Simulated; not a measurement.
## Wurtzite BeO

Computed with PBE0 form with 20 % exact exchange (PAW).

Numerical settings: plane-wave cutoff 460 eV, 12×12×6 k mesh (along the axes of the cell as run), Fermi–Dirac smearing 0.01 eV, scalar-relativistic PAW data made under PBE.

Cell (relaxed with PBEsol):

```cif
data_Be2O2
_chemical_formula_sum 'Be2 O2'
_space_group_name_H-M_alt 'P63mc'
_space_group_IT_number 186
_space_group_name_Hall 'P 6c -2c'
_cell_length_a 2.69280
_cell_length_b 2.69280
_cell_length_c 4.37277
_cell_angle_alpha 90.000
_cell_angle_beta 90.000
_cell_angle_gamma 120.000
loop_
_atom_site_label
_atom_site_type_symbol
_atom_site_symmetry_multiplicity
_atom_site_Wyckoff_symbol
_atom_site_fract_x
_atom_site_fract_y
_atom_site_fract_z
_atom_site_occupancy
Be1 Be 2 b 0.66667 0.33333 0.49989 1
O1 O 2 b 0.33333 0.66667 0.37761 1
```

- band gap = 9.77 eV (on the SCF k mesh) (direct)

Measured, for comparison: band gap 11.29 eV (zero-point renormalisation of 699 meV (computed, non-adiabatic AHC, without the lattice-expansion part) added back here; inputs from Miglio et al. (2020), arXiv:2011.12765). Computed (rounded) less measured: band gap -1.52 eV.

Note: cell and atoms aren't relaxed at this level (pressure -0.5 GPa).

The result took very roughly 2.5 core-minutes.
